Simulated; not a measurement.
# BSiHO (quintet): one geometry, many settings

Aim: run BSiHO (quintet) at one geometry under a spread of methods and options, and see what each costs and gives.

Method: the settings change from run to run; program: unnamed code, Gaussian basis.

23 further runs of the same task are left out: 8 that didn't finish, 15 set aside as unsound or not needed.

### Step 1. What is computed

The geometry is a PBE0/def2-TZVP stationary point (not a proven minimum) of the parent state, kept for this charge and spin.

4 atoms, charge 0, spin multiplicity 5.

Atoms are counted from 1 here; the program's logs count them from 0.

Bond lengths: B1–Si2 1.800 Å, B1–H4 1.175 Å, Si2–O3 1.513 Å. Angles: Si2–B1–H4 180.0°, B1–Si2–O3 180.0°.

### Step 2. MRCISD+Q(relaxed)(8,7)/6-31G

The input, in.yaml:

```yaml
crystal:
  periodic: [false, false, false]
  atoms:
    - {symbol: B, position_ang: [0.000000, 0.000000, 0.984275]}
    - {symbol: Si, position_ang: [0.000000, 0.000000, -0.815325]}
    - {symbol: O, position_ang: [0.000000, 0.000000, -2.328425]}
    - {symbol: H, position_ang: [0.000000, 0.000000, 2.159475]}
basis:
  gaussian: {orbitals: 6-31G}
magnetization: {spin_polarized: false, initial_magnetization: 4}
correlation: {method: fic_mrcisd_q_relaxed, electrons: valence, active_space: {window: {electrons: 8, orbitals: 7}}}
accuracy: high
```

Launch:

```console
> dft run in.yaml --threads 1 --pin off --events-out ev --progress --plain --max-ram 2393MiB
```

Output, cut to the lines that bear on the results:

```text
Functional definition: HF
  name "HF"
  cite "Fock, Z. Phys. 61, 126 (1930) doi:10.1007/BF01340294"
  parent pbe
[...]
684 factors; integrals over basis functions are off by at most 3.5e-9 eV
[...]
mean field -10576.94692113 eV, -388.6956300395 hartree, gradient 1.8e-8 eV, S^2 6.000000; 19 other end points of the search recorded, 0 dependent functions left out
reference -10576.94692113 eV, -388.6956300395 hartree; 16, 12 occupied and 17, 21 virtual orbitals, 684 factors
state -10577.43569044 eV, -388.7135919801 hartree
contracted CI cycle   1: correlation 0.00000000 eV, 0.0000000000 hartree, residual 1.71e1 eV
contracted CI cycle   2: correlation -4.04328239 eV, -0.1485878871 hartree, residual 3.90e0 eV
contracted CI cycle   3: correlation -4.29543433 eV, -0.1578543000 hartree, residual 1.41e0 eV
contracted CI cycle   4: correlation -4.33569793 eV, -0.1593339601 hartree, residual 6.46e-1 eV
contracted CI cycle   5: correlation -4.34446188 eV, -0.1596560292 hartree, residual 3.00e-1 eV
contracted CI cycle   6: correlation -4.34621439 eV, -0.1597204329 hartree, residual 1.47e-1 eV
contracted CI cycle   7: correlation -4.34664474 eV, -0.1597362478 hartree, residual 6.43e-2 eV
contracted CI cycle   8: correlation -4.34673281 eV, -0.1597394845 hartree, residual 3.02e-2 eV
contracted CI cycle   9: correlation -4.34675098 eV, -0.1597401522 hartree, residual 1.22e-2 eV
[...]
contracted CI cycle   3: correlation -4.42427830 eV, -0.1625892288 hartree, residual 1.35e0 eV
contracted CI cycle   4: correlation -4.45476249 eV, -0.1637095020 hartree, residual 4.83e-1 eV
contracted CI cycle   5: correlation -4.45972288 eV, -0.1638917929 hartree, residual 1.95e-1 eV
contracted CI cycle   6: correlation -4.46063151 eV, -0.1639251844 hartree, residual 6.41e-2 eV
contracted CI cycle   7: correlation -4.46073583 eV, -0.1639290180 hartree, residual 2.96e-2 eV
contracted CI cycle   8: correlation -4.46075858 eV, -0.1639298541 hartree, residual 1.28e-2 eV
contracted CI cycle   9: correlation -4.46076301 eV, -0.1639300171 hartree, residual 6.17e-3 eV
contracted CI cycle  10: correlation -4.46076394 eV, -0.1639300512 hartree, residual 2.71e-3 eV
contracted CI cycle  11: correlation -4.46076411 eV, -0.1639300574 hartree, residual 1.16e-3 eV
contracted CI cycle  12: correlation -4.46076414 eV, -0.1639300585 hartree, residual 4.48e-4 eV
contracted CI cycle  13: correlation -4.46076414 eV, -0.1639300587 hartree, residual 1.79e-4 eV
contracted CI cycle  14: correlation -4.46076414 eV, -0.1639300587 hartree, residual 7.51e-5 eV
contracted CI cycle  15: correlation -4.46076414 eV, -0.1639300587 hartree, residual 3.07e-5 eV
contracted CI cycle  16: correlation -4.46076414 eV, -0.1639300587 hartree, residual 1.26e-5 eV
contracted CI cycle  17: correlation -4.46076414 eV, -0.1639300587 hartree, residual 5.34e-6 eV
state -10577.32059371 eV, -388.7093622533 hartree; corrected -10582.17241110 eV, -388.8876632537 hartree
state -10577.43569044 eV, -388.7135919801 hartree; corrected -10582.19435691 eV, -388.8884697476 hartree
Total energy: -10582.19435691 eV, -388.8884697476 hartree
```

Wall time 8 s (1 thread of Arm Neoverse V2, shared host).

From the report: 36 determinants; active occupations 2.00, 1.98, 1.00, 1.00, 1.00, 1.00, 0.02.

### Step 3. CCSD/6-31G*

The input, in.yaml:

```yaml
crystal:
  periodic: [false, false, false]
  atoms:
    - {symbol: B, position_ang: [0.000000, 0.000000, 0.984275]}
    - {symbol: Si, position_ang: [0.000000, 0.000000, -0.815325]}
    - {symbol: O, position_ang: [0.000000, 0.000000, -2.328425]}
    - {symbol: H, position_ang: [0.000000, 0.000000, 2.159475]}
basis:
  gaussian: {orbitals: "6-31G*"}
magnetization: {spin_polarized: true, initial_magnetization: 4}
hamiltonian: {xc: {name: r2SCAN}}
correlation: {method: ccsd, electrons: outside_noble_gas}
```

The command is unchanged.

Output, cut to the lines that bear on the results:

```text
Functional definition: r2SCAN
  name "r2SCAN"
  cite "Furness, Kaplan, Ning, Perdew & Sun, J. Phys. Chem. Lett. 11, 8208 (2020) doi:10.1021/acs.jpclett.0c02405"
  cite "Furness, Kaplan, Ning, Perdew & Sun, J. Phys. Chem. Lett. 11, 9248 (2020) doi:10.1021/acs.jpclett.0c03077"
  parent r2scan
[...]
463 factors; integrals over basis functions are off by at most 1.0e-3 eV
[...]
mean field -10606.26078265 eV, -389.7728945808 hartree, gradient 9.1e-7 eV, S^2 6.008032; 9 other end points of the search recorded, 0 dependent functions left out
7 core orbitals not correlated: weight in the atoms' cores, before any rotation towards them, 1.000 or more for the frozen orbitals, at most 0.000 for the correlated occupied ones
reference -10579.45553390 eV, -388.7878198584 hartree; 9, 5 occupied and 35, 39 virtual orbitals, 463 factors
second order -7.22491088 eV of doubles, -0.24263081 eV of singles
cycle   1  -7.78339503 eV  change   -3.2e-1 eV  update   8.2e-2
[...]
cycle  12  -8.09144943 eV  change   -8.4e-7 eV  update   7.3e-6
Total energy: -10587.54698333 eV, -389.0851751403 hartree
```

Wall time 12 s (1 thread of Arm Neoverse V2, shared host).

From the report: ⟨S²⟩ of the determinant 6.008 (pure quintet: 6.00); correlation -8.0914 eV; T1 0.013; largest double amplitude 0.08. The orbitals are Kohn-Sham ones, so correlation energy and T1 don't compare with those on Hartree-Fock orbitals.

### Step 4. BCCD/cc-pVDZ

The input, in.yaml:

```yaml
crystal:
  periodic: [false, false, false]
  atoms:
    - {symbol: B, position_ang: [0.000000, 0.000000, 0.984275]}
    - {symbol: Si, position_ang: [0.000000, 0.000000, -0.815325]}
    - {symbol: O, position_ang: [0.000000, 0.000000, -2.328425]}
    - {symbol: H, position_ang: [0.000000, 0.000000, 2.159475]}
basis:
  gaussian: {orbitals: cc-pVDZ}
magnetization: {spin_polarized: false, initial_magnetization: 4}
hamiltonian: {xc: {name: r2SCAN}, pseudopotentials: {relativity: scalar}}
correlation: {method: bccd, electrons: valence}
accuracy: high
scf: {omitted_lower_state_checks: [cluster_reference]}
```

Same command.

Output, cut to the lines that bear on the results:

```text
Functional definition: r2SCAN
  name "r2SCAN"
  cite "Furness, Kaplan, Ning, Perdew & Sun, J. Phys. Chem. Lett. 11, 8208 (2020) doi:10.1021/acs.jpclett.0c02405"
  cite "Furness, Kaplan, Ning, Perdew & Sun, J. Phys. Chem. Lett. 11, 9248 (2020) doi:10.1021/acs.jpclett.0c03077"
  parent r2scan
[...]
981 factors; integrals over basis functions are off by at most 3.8e-9 eV
[...]
mean field -10622.72553143 eV, -390.3779629382 hartree, gradient 1.7e-8 eV, S^2 6.000000; 8 other end points of the search recorded, 0 dependent functions left out
7 core orbitals not correlated: weight in the atoms' cores, before any rotation towards them, 1.000 or more for the frozen orbitals, at most 0.000 for the correlated occupied ones
reference -10595.83926110 eV, -389.3899107277 hartree; 9, 5 occupied and 35, 39 virtual orbitals, 981 factors
second order -7.68807403 eV of doubles, -0.36538382 eV of singles
cycle   1  -8.42117798 eV  change   -3.7e-1 eV  update   8.1e-2
[...]
cycle  25  -8.71299060 eV  change   -1.3e-9 eV  update   1.5e-9
Total energy: -10604.55225170 eV, -389.7101072265 hartree
Relativity: scalar
Checks for a lower state left out: cluster_reference
```

Run time: 32 s. Hardware: 1 thread of Arm Neoverse V2, shared host.

From the report: correlation -8.7130 eV; largest double amplitude 0.08.

### Step 5. BCCD(T) on ROHF/def2-SVP

The input, in.yaml:

```yaml
crystal:
  periodic: [false, false, false]
  atoms:
    - {symbol: B, position_ang: [0.000000, 0.000000, 0.984275]}
    - {symbol: Si, position_ang: [0.000000, 0.000000, -0.815325]}
    - {symbol: O, position_ang: [0.000000, 0.000000, -2.328425]}
    - {symbol: H, position_ang: [0.000000, 0.000000, 2.159475]}
basis:
  gaussian: {orbitals: def2-SVP, point_charges: [{charge: 0.50, position_ang: [2.917, 0.915, -0.461]}]}
magnetization: {spin_polarized: false, initial_magnetization: 4}
correlation: {method: bccd_t, electrons: outside_noble_gas, diis_vectors: 4}
```

Same command.

Output, cut to the lines that bear on the results:

```text
Functional definition: HF
  name "HF"
  cite "Fock, Z. Phys. 61, 126 (1930) doi:10.1007/BF01340294"
  parent pbe
[...]
491 factors; integrals over basis functions are off by at most 8.4e-4 eV
[...]
a density is far from that of the atoms, so the factors are made again for it
522 factors; integrals over basis functions are off by at most 8.1e-4 eV
[...]
mean field -10575.38148472 eV, -388.6381013126 hartree, gradient 2.2e-6 eV, S^2 6.000000; 17 other end points of the search recorded, 0 dependent functions left out
[...]
determinant -10575.38148472 eV, -388.6381013126 hartree, with singles and doubles -10583.69617649 eV, -388.9436605992 hartree
determinant -10575.35080173 eV, -388.6369737332 hartree, with singles and doubles -10583.65497081 eV, -388.9421463182 hartree
[...]
determinant -10572.03987310 eV, -388.5152993505 hartree, with singles and doubles -10580.06432761 eV, -388.8101926146 hartree
determinant -10575.38148472 eV, -388.6381013126 hartree, with singles and doubles -10583.69825994 eV, -388.9437371646 hartree
determinant -10575.35080173 eV, -388.6369737332 hartree, with singles and doubles -10583.65746217 eV, -388.9422378739 hartree
7 core orbitals not correlated: weight in the atoms' cores, before any rotation towards them, 1.000 or more for the frozen orbitals, at most 0.000 for the correlated occupied ones
reference -10575.38148472 eV, -388.6381013126 hartree; 9, 5 occupied and 35, 39 virtual orbitals, 522 factors
second order -7.23950116 eV of doubles, -0.11558073 eV of singles
cycle   1  -8.30499861 eV  change    1.2e-2 eV  update   1.2e-2
[...]
cycle  11  -8.30142853 eV  change    7.4e-6 eV  update   1.2e-5
perturbative correction -0.25633624 eV, -0.0094201831 hartree
Total energy: -10583.93924949 eV, -388.9525933671 hartree
```

Wall time 18 s (1 thread of Arm Neoverse V2, shared host).

From the report: correlation -8.5578 eV; largest double amplitude 0.08.

### Step 6. CCSDT(Q)/B on ROHF/6-31G

The input, in.yaml:

```yaml
crystal:
  periodic: [false, false, false]
  atoms:
    - {symbol: B, position_ang: [0.000000, 0.000000, 0.984275]}
    - {symbol: Si, position_ang: [0.000000, 0.000000, -0.815325]}
    - {symbol: O, position_ang: [0.000000, 0.000000, -2.328425]}
    - {symbol: H, position_ang: [0.000000, 0.000000, 2.159475]}
basis:
  gaussian: {orbitals: 6-31G, point_charges: [{charge: -1.00, position_ang: [2.716, 0.219, -0.802]}]}
magnetization: {spin_polarized: false, initial_magnetization: 4}
correlation: {method: ccsdt_q_b, electrons: outside_noble_gas}
accuracy: high
scf: {omitted_lower_state_checks: [cluster_reference]}
```

Same command.

Output, cut to the lines that bear on the results:

```text
Functional definition: HF
  name "HF"
  cite "Fock, Z. Phys. 61, 126 (1930) doi:10.1007/BF01340294"
  parent pbe
[...]
684 factors; integrals over basis functions are off by at most 3.1e-9 eV
[...]
mean field -10578.14586712 eV, -388.7396904918 hartree, gradient 3.0e-8 eV, S^2 6.000000; 8 other end points of the search recorded, 0 dependent functions left out
7 core orbitals not correlated: weight in the atoms' cores, before any rotation towards them, 1.000 or more for the frozen orbitals, at most 0.000 for the correlated occupied ones
reference -10578.14586712 eV, -388.7396904918 hartree; 9, 5 occupied and 17, 21 virtual orbitals, 684 factors
second order -4.19781375 eV of doubles, -0.07516299 eV of singles
cycle   1  -4.66137727 eV  change   -3.9e-1 eV  update   8.7e-2
[...]
cycle  48  -5.14946127 eV  change   1.1e-11 eV  update   1.6e-9
perturbative correction -0.01159583 eV, -0.0004261388 hartree
Total energy: -10583.30692422 eV, -388.9293558419 hartree
Checks for a lower state left out: cluster_reference
```

It took 24 s on 1 thread of Arm Neoverse V2, shared host; peak memory 0.36 GiB.

From the report: correlation -5.1611 eV; T1 0.034; largest double amplitude 0.09.

### Step 7. The runs in one table

```
                                            level         correlated  functions  energy (eV)  time
                     MRCISD+Q(relaxed)(8,7)/6-31G            valence         33  -10582.1944   8 s
                 CCSD/6-31G* (on r2SCAN orbitals)  outside noble gas         51  -10587.5470  12 s
BCCD/cc-pVDZ (on r2SCAN orbitals, relativity set)            valence         51  -10604.5523  32 s
 BCCD(T) on ROHF/def2-SVP (beside a point charge)  outside noble gas         51  -10583.9392  18 s
 CCSDT(Q)/B on ROHF/6-31G (beside a point charge)  outside noble gas         33  -10583.3069  24 s
```

### Step 8. Results

| quantity | value |
| --- | --- |
| runs | 5 |
| quickest | MRCISD+Q(relaxed)(8,7)/6-31G, 8 s |
| slowest | BCCD/cc-pVDZ (on r2SCAN orbitals, relativity set), 32 s |

Total energies in different bases, with other cores or another treatment of relativity can't be set against each other. BCCD/cc-pVDZ (on r2SCAN orbitals, relativity set) took 4 times as long as MRCISD+Q(relaxed)(8,7)/6-31G; the jobs differ in more than the method.
